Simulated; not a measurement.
# C4H6ClF: one molecule under many settings, part 2 of 2

Gaussian basis; the settings change from run to run. The steps go on from the part before.

## 8. B2GP-PLYP/cc-pVDZ

This run has atoms shaken by 0.15 Å.

Contents of in.yaml:

```yaml
crystal:
  periodic: [false, false, false]
  atoms:
    - {symbol: C, position_ang: [0.097283, 2.061462, 0.907702]}
    - {symbol: C, position_ang: [0.335934, 0.998111, -0.056721]}
    - {symbol: C, position_ang: [0.634559, -0.438865, -0.041152]}
    - {symbol: C, position_ang: [-0.536617, -1.513608, -0.320158]}
    - {symbol: F, position_ang: [-0.635369, -1.419486, -1.794526]}
    - {symbol: Cl, position_ang: [-2.180774, -0.973108, -0.022021]}
    - {symbol: H, position_ang: [0.047728, 1.651213, 1.959287]}
    - {symbol: H, position_ang: [0.192920, 2.785717, 0.691439]}
    - {symbol: H, position_ang: [0.459142, 1.486900, -1.158822]}
    - {symbol: H, position_ang: [1.586536, -0.902936, -0.486949]}
    - {symbol: H, position_ang: [0.740470, -0.870027, 1.127246]}
    - {symbol: H, position_ang: [-0.202327, -2.371587, -0.519469]}
basis:
  gaussian: {orbitals: cc-pVDZ}
hamiltonian: {xc: {name: B2GP-PLYP}}
output: {forces: true}
```

On the command line:

```sh
dft run in.yaml --threads 4 --pin off --events-out ev --progress --plain --max-ram 10444MiB
```

Log:

```text
Functional definition: B2GP-PLYP
  name "B2GP-PLYP"
  cite "Karton, Tarnopolsky, Lamère, Schatz & Martin, J. Phys. Chem. A 112, 12868 (2008) doi:10.1021/jp801805p"
  cite "Becke, Phys. Rev. A 38, 3098 (1988) doi:10.1103/PhysRevA.38.3098"
  cite "Lee, Yang & Parr, Phys. Rev. B 37, 785 (1988) doi:10.1103/PhysRevB.37.785"
  parameter a = 0.65
  parameter c = 0.36
  exchange = (1 - a)*b88_x + a*exact_x
  correlation = (1 - c)*lyp_c + c*(mp2_os + mp2_ss)
1108 factors; integrals over basis functions are off by at most 1.3e-3 eV
mean field evaluation 1: about -19449.3869 eV, gradient 4.0e1 eV
mean field evaluation 2: about -19449.5634 eV, gradient 4.0e1 eV
mean field evaluation 4: about -19453.5224 eV, gradient 5.4e0 eV
mean field evaluation 8: about -19453.6066 eV, gradient 5.1e-1 eV
mean field evaluation 16: about -19453.6075 eV, gradient 3.5e-4 eV
mean field -19453.60752177 eV, -714.9068902963 hartree, gradient 1.4e-6 eV, S^2 0.000000; 0 other end points of the search recorded, 0 dependent functions left out; unrestricted orbitals would lower it
10 core orbitals not correlated: weight in the atoms' cores, before any rotation towards them, 1.000 or more for the frozen orbitals, at most 0.000 for the correlated occupied ones
reference -19453.60763608 eV, -714.9068944969 hartree; 18, 18 occupied and 90, 90 virtual orbitals, 1108 factors
second order -27.93111076 eV of doubles, -0.00000000 eV of singles
the calculation of the forces begins
Total energy: -19463.66283595 eV, -715.2764162767 hartree
Atom 0 at     0.097283     2.061462     0.907702 Å, force    -2.400524   -37.662057     8.030393 eV/Å
Atom 1 at     0.335934     0.998111    -0.056721 Å, force     0.135185     5.886978    -1.381703 eV/Å
Atom 2 at     0.634559    -0.438865    -0.041152 Å, force    -0.956421    -4.776353     5.330412 eV/Å
Atom 3 at    -0.536617    -1.513608    -0.320158 Å, force    -1.331289    10.881434    -4.046342 eV/Å
Atom 4 at    -0.635369    -1.419486    -1.794526 Å, force     0.315909     0.484960    -1.096064 eV/Å
Atom 5 at    -2.180774    -0.973108    -0.022021 Å, force     0.049429    -0.729696     1.788520 eV/Å
Atom 6 at     0.047728     1.651213     1.959287 Å, force    -0.109818     1.143204    -1.000202 eV/Å
Atom 7 at     0.192920     2.785717     0.691439 Å, force     3.376388    31.874580    -9.346592 eV/Å
Atom 8 at     0.459142     1.486900    -1.158822 Å, force    -0.311664    -1.314089     2.378705 eV/Å
Atom 9 at     1.586536    -0.902936    -0.486949 Å, force    -1.370697     1.297690    -0.011301 eV/Å
Atom 10 at     0.740470    -0.870027     1.127246 Å, force     0.300280     1.675467    -2.142458 eV/Å
Atom 11 at    -0.202327    -2.371587    -0.519469 Å, force     2.303222    -8.762117     1.496632 eV/Å
Dipole moment:     0.358592    -0.042294     0.323021 e Å
```

Run time: 6 s. Hardware: 4 threads of Arm Neoverse V2, shared host; peak memory 0.31 GiB.

Largest force 38.583 eV/Å, dipole 2.33 D.

## 9. RPA/pcseg-2

Options: atoms shaken by 0.15 Å, the search for lower states set to light.

Contents of in.yaml:

```yaml
crystal:
  periodic: [false, false, false]
  atoms:
    - {symbol: C, position_ang: [0.225309, 2.120135, 1.057342]}
    - {symbol: C, position_ang: [0.463178, 1.027379, -0.046063]}
    - {symbol: C, position_ang: [0.695690, -0.728243, 0.124753]}
    - {symbol: C, position_ang: [-0.395389, -1.336126, -0.789199]}
    - {symbol: F, position_ang: [-0.488096, -1.034327, -1.744465]}
    - {symbol: Cl, position_ang: [-2.099809, -0.773599, -0.104724]}
    - {symbol: H, position_ang: [0.376406, 1.409526, 2.024896]}
    - {symbol: H, position_ang: [0.135529, 2.742536, 0.726499]}
    - {symbol: H, position_ang: [0.265755, 1.147100, -1.129442]}
    - {symbol: H, position_ang: [1.452846, -0.819930, -0.383602]}
    - {symbol: H, position_ang: [0.569845, -0.741780, 0.975869]}
    - {symbol: H, position_ang: [-0.379667, -2.294769, -0.397191]}
basis:
  gaussian: {orbitals: pcseg-2}
hamiltonian: {xc: {name: r2SCAN}}
correlation: {method: rpa}
scf: {lower_state_search: light}
```

Launched as before.

Log:

```text
Functional definition: r2SCAN
  name "r2SCAN"
  cite "Furness, Kaplan, Ning, Perdew & Sun, J. Phys. Chem. Lett. 11, 8208 (2020) doi:10.1021/acs.jpclett.0c02405"
  cite "Furness, Kaplan, Ning, Perdew & Sun, J. Phys. Chem. Lett. 11, 9248 (2020) doi:10.1021/acs.jpclett.0c03077"
  parent r2scan
  parameter k0 = 0.174
  parameter k1 = 0.065
  parameter a1 = 4.9479
  exchange = r2scan_x(k0 = k0, k1 = k1, a1 = a1)
  correlation = r2scan_c
1567 factors; integrals over basis functions are off by at most 1.2e-3 eV
mean field evaluation 1: about -19452.0251 eV, gradient 8.3e1 eV
mean field evaluation 2: about -19452.0204 eV, gradient 8.3e1 eV
mean field evaluation 4: about -19460.8902 eV, gradient 4.7e1 eV
mean field evaluation 8: about -19467.3217 eV, gradient 4.2e-1 eV
mean field evaluation 16: about -19467.3159 eV, gradient 1.2e-3 eV
mean field -19467.31590653 eV, -715.4106641442 hartree, gradient 7.1e-6 eV, S^2 0.000000; 1 other end points of the search recorded, 0 dependent functions left out
10 core orbitals not correlated: weight in the atoms' cores, before any rotation towards them, 1.000 or more for the frozen orbitals, at most 0.000 for the correlated occupied ones
reference -19410.55608981 eV, -713.3247793531 hartree; 18, 18 occupied and 240, 240 virtual orbitals, 1567 factors
Total energy: -19456.20440836 eV, -715.0023241182 hartree
```

Run time: 16 s. Hardware: 4 threads of Arm Neoverse V2, shared host; peak memory 0.76 GiB.

## 10. BHLYP/cc-pVTZ

Set apart from the defaults: atoms shaken by 0.08 Å, D3(BJ) dispersion, relativity set to none.

Contents of in.yaml:

```yaml
crystal:
  periodic: [false, false, false]
  atoms:
    - {symbol: C, position_ang: [0.019264, 1.612410, 0.919613]}
    - {symbol: C, position_ang: [0.369224, 0.853944, -0.125914]}
    - {symbol: C, position_ang: [0.642830, -0.570484, 0.075292]}
    - {symbol: C, position_ang: [-0.440133, -1.191377, -0.682659]}
    - {symbol: F, position_ang: [-0.491814, -1.322552, -2.040789]}
    - {symbol: Cl, position_ang: [-2.175299, -1.048294, 0.005144]}
    - {symbol: H, position_ang: [0.326623, 1.429066, 1.728656]}
    - {symbol: H, position_ang: [0.241514, 2.840600, 0.532446]}
    - {symbol: H, position_ang: [0.339221, 1.211336, -1.289123]}
    - {symbol: H, position_ang: [1.459515, -0.846081, -0.409010]}
    - {symbol: H, position_ang: [0.337243, -0.762387, 1.200823]}
    - {symbol: H, position_ang: [-0.427126, -2.433759, -0.565254]}
basis:
  gaussian: {orbitals: cc-pVTZ}
hamiltonian: {xc: {name: BHLYP}, dispersion: d3bj, pseudopotentials: {relativity: none}}
output: {forces: true}
```

Same command.

Log:

```text
Functional definition: BHLYP
  name "BHLYP"
  cite "Becke, J. Chem. Phys. 98, 1372 (1993) doi:10.1063/1.464304"
  cite "Becke, Phys. Rev. A 38, 3098 (1988) doi:10.1103/PhysRevA.38.3098"
  cite "Lee, Yang & Parr, Phys. Rev. B 37, 785 (1988) doi:10.1103/PhysRevB.37.785"
  parameter a = 0.5
  exchange = (1 - a)*b88_x + a*exact_x
  correlation = lyp_c
1643 factors; their error is unknown
mean field evaluation 1: about -19473.9788 eV, gradient 4.9e1 eV
mean field evaluation 2: about -19475.5447 eV, gradient 4.1e1 eV
mean field evaluation 4: about -19479.3121 eV, gradient 2.5e0 eV
mean field evaluation 8: about -19479.3230 eV, gradient 4.9e-2 eV
mean field evaluation 16: about -19479.4941 eV, gradient 1.1e-3 eV
mean field -19479.49406332 eV, -715.8582031516 hartree, gradient 1.4e-5 eV, S^2 0.000000; 0 other end points of the search recorded, 0 dependent functions left out
the calculation of the forces begins
reference -19479.49425148 eV, -715.8582100663 hartree; 28, 28 occupied and 240, 240 virtual orbitals, 1643 factors
Total energy: -19479.86047395 eV, -715.8716684940 hartree
Atom 0 at     0.019264     1.612410     0.919613 Å, force    -0.552299     7.398127   -14.897741 eV/Å
Atom 1 at     0.369224     0.853944    -0.125914 Å, force    -0.285901     2.162474    -1.479561 eV/Å
Atom 2 at     0.642830    -0.570484     0.075292 Å, force    -5.566975     2.404991     2.567993 eV/Å
Atom 3 at    -0.440133    -1.191377    -0.682659 Å, force    -3.287545    -9.921496     0.129003 eV/Å
Atom 4 at    -0.491814    -1.322552    -2.040789 Å, force     0.497199     2.768347    -0.065836 eV/Å
Atom 5 at    -2.175299    -1.048294     0.005144 Å, force     1.232024     0.914146    -0.656019 eV/Å
Atom 6 at     0.326623     1.429066     1.728656 Å, force     3.234871    -2.844077    11.684787 eV/Å
Atom 7 at     0.241514     2.840600     0.532446 Å, force    -1.729869    -3.615443     1.805246 eV/Å
Atom 8 at     0.339221     1.211336    -1.289123 Å, force     0.062254    -0.727488     3.424535 eV/Å
Atom 9 at     1.459515    -0.846081    -0.409010 Å, force     4.083430    -1.575770    -0.940926 eV/Å
Atom 10 at     0.337243    -0.762387     1.200823 Å, force     1.721537    -0.354924    -2.529967 eV/Å
Atom 11 at    -0.427126    -2.433759    -0.565254 Å, force     0.591273     3.391113     0.958485 eV/Å
Dipole moment:     0.572784    -0.019833     0.154453 e Å
```

Run time: 6.5 s. Hardware: 4 threads of Arm Neoverse V2, shared host; peak memory 0.9 GiB.

Largest force 16.643 eV/Å, dipole 2.85 D.

## 11. All runs side by side

| level | charge | multiplicity | geometry | functions | energy (eV) | time |
| --- | --- | --- | --- | --- | --- | --- |
| r2SCAN/aug-cc-pVTZ | 0 | 1 | scaled | 418 | -19482.813 | 14 s |
| revPBE0/aug-cc-pVDZ | 0 | 1 | shaken | 196 | -19473.175 | 3.6 s |
| B2GP-PLYP/aug-cc-pVTZ | 0 | 1 | shaken | 418 | -19475.049 | 74 s |
| MP2/cc-pVTZ-DK | -1 | 2 | shaken | 268 | -19480.713 | 81 s |
| RPBE/def2-SVPD | 0 | 1 | shaken | 178 | -19472.855 | 2.3 s |
| SPW92/def2-mTZVPP | 0 | 1 | relaxed | 157 | -19390.086 | 1.1 s |
| B2GP-PLYP/cc-pVDZ | 0 | 1 | shaken | 118 | -19463.663 | 6 s |
| RPA/pcseg-2 | 0 | 1 | shaken | 268 | -19456.204 | 16 s |
| BHLYP/cc-pVTZ | 0 | 1 | shaken | 268 | -19479.860 | 6.5 s |

## 12. Outcome

What follows sums up all 2 parts.

| quantity | value |
| --- | --- |
| runs | 9 |
| quickest | SPW92/def2-mTZVPP, 1.1 s |
| slowest | MP2/cc-pVTZ-DK, 81 s |

In words: The runs differ in state or geometry as well as level, so their energies can't be set against each other. Run time spans a factor of 70, from SPW92/def2-mTZVPP to MP2/cc-pVTZ-DK. The jobs differ in tasks and options as well as level. At the PBE0-D4/def2-TZVP geometry and in the same state, runs without warnings or point charges leave forces up to 0.69 eV/Å (SPW92/def2-mTZVPP), against 38.6 eV/Å where the atoms were moved.
